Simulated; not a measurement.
In r²SCAN (plane waves, PAW), BaTiO3 in the tetragonal phase (P4mm; Ba on 1b, Ti on 1a, O on 2c, O on 1a) relaxes to a = 3.973 Å, c = 4.112 Å. Ba has 12 nearest neighbours from 2.79 Å (cuboctahedral). Against the elements it lies at -3.38 eV/atom, with no fitted shifts.

It is gapped at this level: 2.23 eV (indirect). The valence maximum lies at A and the conduction minimum at Γ. The screened hybrid HSE06 puts the gap at 3.31 eV. Gap from r²SCAN with spin–orbit coupling: 2.23 eV. Electrons at the band edge weigh 0.46, 0.46, 8.8 mₑ (principal values). The hole mass is 0.84, 0.84, 23 mₑ (principal values).

An equation-of-state fit gives a bulk modulus of 111 GPa. Perturbation theory gives ε∞ = 5.69 (xx = yy), 4.99 (zz). Born charges are Ba +2.76, Ti +6.30, O -3.16 to -2.75 e. Without the LO–TO term the highest mode at Γ lies at 68.3 meV. Bader charges are Ba +1.58, Ti +2.29, O -1.30 to -1.26 e.

Measured, for comparison: gap (eV) 3.26 [optical gap; temperature not stated; as given in Jiangang He, Cesare Franchini, Journal of Physics Condensed Matter (2017), arXiv:1706.08159] against 2.23 (2.23 with spin–orbit coupling); HSE06 3.31. The calculation is for a static lattice.

Symmetry was held in the r²SCAN relaxation. At this level the phase is dynamically unstable (imaginary phonons). The run is not spin-polarised. The references are the lowest solids computed at this level, not always the standard phases (solids in place of the gases). Spin–orbit coupling is left out wherever it is not named.

Potentials: the earlier of the program's two PAW sets. The files were generated under PBE; for other functionals the program regenerates the frozen cores, and for LDA and PBEsol the local potential too.
